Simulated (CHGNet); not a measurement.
## 1T (CdI2-type) TiSe2 (undistorted form, which takes a superstructure on cooling)

All values below come from the machine-learned potential CHGNet-r²SCAN (trained on r²SCAN data).

Cell: relaxed at this level.

lattice constant a: 3.554 Å
c axis length: 6.433 Å

Measured, for comparison: lattice constant a 3.536 Å (temperature not stated, no zero-point or thermal correction; as tabulated in Björkman (2014), arXiv:1406.2436); lattice parameter c 5.996 Å (temperature not stated, zero-point anharmonic expansion removed (computed with revB86b-DF2); no thermal correction; as tabulated in Björkman (2014), arXiv:1406.2436). Computed (rounded) less measured: lattice constant a +0.5 %, lattice parameter c +7.3 %.

A machine-learned potential is trained on density-functional data: it inherits that level's misses and adds fitting errors of its own.

Note: the model's thermal expansion at 300 K is negative; this model's volume lies 8 % above that of the starting cell (a measured, published or database cell).
